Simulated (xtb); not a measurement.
xtb input (GFN2-xTB):

```bash
xtb mol.xyz --gfn 2 --ohess tight --chrg -1 --uhf 0
```
mol.xyz:
```
3

N      0.03128441     0.29165774     0.22802420
H      0.83804687    -0.11735614    -0.12612581
H     -0.82094540    -0.16893963    -0.15857026
```

Output:

```
-----------------------------------------------------------
     |                   =====================                   |
     |                           x T B                           |
     |                   =====================                   |
     |                         S. Grimme                         |
     |          Mulliken Center for Theoretical Chemistry        |
     |                    University of Bonn                     |
      -----------------------------------------------------------

   xtb is free software: you can redistribute it and/or modify it under
   the terms of the GNU Lesser General Public License as published by
   the Free Software Foundation, either version 3 of the License, or
   (at your option) any later version.

   xtb is distributed in the hope that it will be useful,
   but WITHOUT ANY WARRANTY; without even the implied warranty of
   MERCHANTABILITY or FITNESS FOR A PARTICULAR PURPOSE.  See the
   GNU Lesser General Public License for more details.

   Cite this work as:
   * C. Bannwarth, E. Caldeweyher, S. Ehlert, A. Hansen, P. Pracht,
     J. Seibert, S. Spicher, S. Grimme, WIREs Comput. Mol. Sci., 2020, 11,
     e01493. DOI: 10.1002/wcms.1493

   for GFN2-xTB:
   * C. Bannwarth, S. Ehlert and S. Grimme., J. Chem. Theory Comput., 2019,
     15, 1652-1671. DOI: 10.1021/acs.jctc.8b01176
   for GFN1-xTB:
   * S. Grimme, C. Bannwarth, P. Shushkov, J. Chem. Theory Comput., 2017,
     13, 1989-2009. DOI: 10.1021/acs.jctc.7b00118
   for GFN0-xTB:
   * P. Pracht, E. Caldeweyher, S. Ehlert, S. Grimme, ChemRxiv, 2019, preprint.
     DOI: 10.26434/chemrxiv.8326202.v1
   for GFN-FF:
   * S. Spicher and S. Grimme, Angew. Chem. Int. Ed., 2020, 59, 15665-15673.
     DOI: 10.1002/anie.202004239

   for ALPB and GBSA implicit solvation:
   * S. Ehlert, M. Stahn, S. Spicher, S. Grimme, J. Chem. Theory Comput.,
     2021, 17, 4250-4261. DOI: 10.1021/acs.jctc.1c00471

   for ddCOSMO and CPCM-X implicit solvation:
   * M. Stahn, S. Ehlert, S. Grimme, J. Phys. Chem. A,
     2023, XX, XXXX-XXXX. DOI: 10.1021/acs.jpca.3c04382

   for DFT-D4:
   * E. Caldeweyher, C. Bannwarth and S. Grimme, J. Chem. Phys., 2017,
     147, 034112. DOI: 10.1063/1.4993215
   * E. Caldeweyher, S. Ehlert, A. Hansen, H. Neugebauer, S. Spicher,
     C. Bannwarth and S. Grimme, J. Chem. Phys., 2019, 150, 154122.
     DOI: 10.1063/1.5090222
   * E. Caldeweyher, J.-M. Mewes, S. Ehlert and S. Grimme, Phys. Chem. Chem. Phys.
     2020, 22, 8499-8512. DOI: 10.1039/D0CP00502A

   for sTDA-xTB:
   * S. Grimme and C. Bannwarth, J. Chem. Phys., 2016, 145, 054103.
     DOI: 10.1063/1.4959605

   in the mass-spec context:
   * V. Asgeirsson, C. Bauer and S. Grimme, Chem. Sci., 2017, 8, 4879.
[...]
     1   7 N    1.981 --     2 H    0.990     3 H    0.990
     2   1 H    0.991 --     1 N    0.990
     3   1 H    0.991 --     1 N    0.990
 ---------------------------------------------------------------------------

Topologies differ in total number of bonds
Writing topology from bond orders to xtbtopo.mol

molecular dipole:
                 x           y           z       tot (Debye)
 q only:       -0.016      -0.462      -0.356
   full:       -0.004      -0.835      -0.673       2.726
molecular quadrupole (traceless):
                xx          xy          yy          xz          yz          zz
 q only:       -0.153      -0.019      -0.018      -0.011      -0.429       0.172
  q+dip:        0.368      -0.013      -0.353      -0.009      -0.757      -0.015
   full:        0.828      -0.002      -0.543      -0.006      -0.504      -0.285

           -------------------------------------------------
          |                Geometry Summary                 |
           -------------------------------------------------

      molecular mass/u    :       16.0225847
   center of mass at/Å    :        0.0073694       0.2774433       0.2160762
  moments of inertia/u·Å² :        0.7908344E+00   0.1327098E+01   0.2117933E+01
rotational constants/cm⁻¹ :        0.2131626E+02   0.1270263E+02   0.7959476E+01

           -------------------------------------------------
          |               Frequency Printout                |
Molecule has the following symmetry elements: (C2) 2*(sigma)
It seems to be the C2v point group
           -------------------------------------------------
 projected vibrational frequencies (cm⁻¹)
eigval :       -0.00    -0.00    -0.00     0.00     0.00     0.00
eigval :     1771.61  2888.23  2982.98
 reduced masses (amu)
   1:  1.47   2:  1.14   3: 13.52   4: 11.38   5: 12.42   6:  2.44   7:  2.11   8:  2.03
   9:  1.54
 IR intensities (km·mol⁻¹)
   1: 22.58   2:  1.07   3: 85.47   4: 76.46   5: 65.58   6: 10.53   7:  0.50   8:767.33
   9:190.45
 Raman intensities (Ä⁴*amu⁻¹)
   1:  0.00   2:  0.00   3:  0.00   4:  0.00   5:  0.00   6:  0.00   7:  0.00   8:  0.00
   9:  0.00
 output can be read by thermo (or use thermo option).
 writing <g98.out> molden fake output.
 recommended (thermochemical) frequency scaling factor: 1.0
           -------------------------------------------------
          |             Thermodynamic Functions             |
           -------------------------------------------------

c2v symmetry found (for desy threshold:  0.10E+00) used in thermo

          ...................................................
          :                      SETUP                      :
          :.................................................:
          :  # frequencies                           3      :
          :  # imaginary freq.                       0      :
          :  linear?                             false      :
          :  only rotor calc.                    false      :
          :  symmetry                              c2v      :
          :  rotational number                       2      :
          :  scaling factor                  1.0000000      :
          :  rotor cutoff                   50.0000000 cm⁻¹ :
          :  imag. cutoff                  -20.0000000 cm⁻¹ :
          :.................................................:

    mode    ω/cm⁻¹     T·S(HO)/kcal·mol⁻¹    T·S(FR)/kcal·mol⁻¹   T·S(vib)
   ------------------------------------------------------------------------
   ------------------------------------------------------------------------

   temp. (K)  partition function   enthalpy   heat capacity  entropy
                                   cal/mol     cal/K/mol   cal/K/mol   J/K/mol
 298.15  VIB   1.00                    0.993      0.029      0.004
         ROT   56.9                  888.752      2.981     11.014
         INT   57.0                  889.746      3.010     11.017
         TR   0.621E+26             1481.254      4.968     34.244
         TOT                        2370.9997     7.9778    45.2614   189.3739

       T/K    H(0)-H(T)+PV         H(T)/Eh          T*S/Eh         G(T)/Eh
   ------------------------------------------------------------------------
    298.15    0.377843E-02    0.211901E-01    0.215052E-01   -0.315114E-03
   ------------------------------------------------------------------------

         :::::::::::::::::::::::::::::::::::::::::::::::::::::
         ::                  THERMODYNAMIC                  ::
         :::::::::::::::::::::::::::::::::::::::::::::::::::::
         :: total free energy          -4.003491061078 Eh   ::
         ::.................................................::
         :: total energy               -4.003175947536 Eh   ::
         :: zero point energy           0.017411631203 Eh   ::
         :: G(RRHO) w/o ZPVE           -0.017726744744 Eh   ::
         :: G(RRHO) contrib.           -0.000315113541 Eh   ::
         :::::::::::::::::::::::::::::::::::::::::::::::::::::

optimized geometry written to: xtbopt.xyz

           -------------------------------------------------
          | TOTAL ENERGY               -4.003175947536 Eh   |
          | TOTAL ENTHALPY             -3.981985887805 Eh   |
          | TOTAL FREE ENERGY          -4.003491061078 Eh   |
          | GRADIENT NORM               0.000020088620 Eh/α |
          | HOMO-LUMO GAP               9.875068811734 eV   |
           -------------------------------------------------

------------------------------------------------------------------------
Note: The following floating-point exceptions are signalling: IEEE_DENORMAL
normal termination of xtb
------------------------------------------------------------------------
 total:
 SCF:
 ANC optimizer:
 analytical hessian:
```
